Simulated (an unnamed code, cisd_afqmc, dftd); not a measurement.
System: CHO, charge 0, doublet. CHO (SMILES [CH]=O, doublet).
B3LYP-D3(BJ)/def2-TZVP minimum from the unnamed code:
```
C
O 1 1.1718
H 1 1.1249 2 124.43
```
Charge 0, spin multiplicity 2.

Property: enthalpy of formation at 298 K (by atomisation, with harmonic B3LYP-D3(BJ) thermal terms and the atoms' measured values of the G2/97 table; no spin-orbit terms), in kcal/mol. Radicals and triplets start from unrestricted determinants; spin-orbit coupling is neglected. Cores are frozen in correlated methods. Rows without X2C or -DK are non-relativistic. The Monte Carlo rows (phaseless AFQMC, CISD trial, step 0.005/hartree) carry one-sigma bars that omit the constraint's bias. Outlying blocks are dropped, and bars are widened where a walk drifts. Over all cases where full CI ran beside it in this data, AFQMC minus full CI had a median of +0.1 mEh and passed +0.4 mEh in a tenth of the cases. CBS(X,Y): correlation extrapolated as X^-3, Hartree-Fock from the larger set (Q,5: extrapolated as (X+1)exp(-9√X)). A bracket is a step between two methods taken in the basis named. Functionals run without relativity, which enters their misses. 'core' is core correlation in cc-pwCVTZ, 'X2C' scalar relativity in cc-pVTZ-DK, both at CCSD(T). For partners of very few electrons the exact lower level stands in for a higher one.

Measured: 10.0 kcal/mol, 41.8 kJ/mol (G2/97 table in ASE (Curtiss et al.)); atomic spin-orbit terms, which the calculations lack, would raise the computed values.

```csv
level,program,enthalpy of formation at 298 K (kcal/mol),error against that value
CAM-B3LYP-D3(BJ)/def2-TZVPD,unnamed code + dftd3,7.8,-2.2
"MP2/CBS(aug-cc-pVTZ,aug-cc-pVQZ)",unnamed code,-0.7,-10.7
"CCSD/CBS(cc-pVTZ,cc-pVQZ)",unnamed code,19.2,9.2
CCSD(T)/cc-pV5Z,unnamed code,12.5,2.5
CCSDT(Q)/aug-cc-pVTZ,unnamed code,17.6,7.6
AFQMC/CISD/cc-pVTZ,cisd_afqmc,19.1 ± 0.2,9.1
"CCSD(T)/CBS(cc-pVQZ,cc-pV5Z) + [CCSDT(Q) - CCSD(T)]/cc-pVTZ + [CCSDTQ - CCSDT(Q)]/cc-pVDZ + core + X2C",unnamed code,9.7,-0.3
```
